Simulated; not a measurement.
Hematite (α-Fe2O3), magnetic moment

Reference value: 4.22 μB (measured, temperature not stated, site moment of the metal atom, spin plus orbital, antiferromagnet, our sources range from 4.17 to 4.22; as tabulated in Tran et al. (2020), arXiv:2004.04543).

```tsv
level (code)	value (μB)	cell (Å³/atom)	difference (μB)
LDA	1.07	8.20	-3.15
PBE	3.32	10.04	-0.90
rVV10	3.24	10.11	-0.98
PBE+U	3.87	10.62	-0.35
HSE06	3.93	10.04	-0.29
```

Closest of the ranked levels: HSE06 (-0.29 μB). Among them LDA (-3.15 μB) misses by most. All 5 levels lie below the reference. The LDA run, though started from large opposed moments, ended in a low-moment metallic state with a collapsed cell (8.20 Å³/atom), so its miss is that of another spin state; a high-spin LDA state was not compared.

Computed moments are spin moments: for ferromagnetic elements the cell's total per atom, else within a sphere about the site; measured ones can hold an orbital part. Other magnetic orders were not compared. Spin-polarised runs: LDA (opposed moments), PBE (opposed moments), rVV10 (opposed moments), PBE+U (opposed moments), HSE06 (opposed moments). PBE+U: results with U depend on the projectors and the PAW data. PBE+U takes U_eff Fe 5.3 eV. Each level is taken at its own relaxed cell. Cutoffs and k meshes differ between the levels. The program's density-functional and Hartree–Fock values are scalar-relativistic unless marked +SOC, with PAW data made under PBE.

Differences are worked out from the printed values.

The program is a quantum-chemistry and plane-wave code.
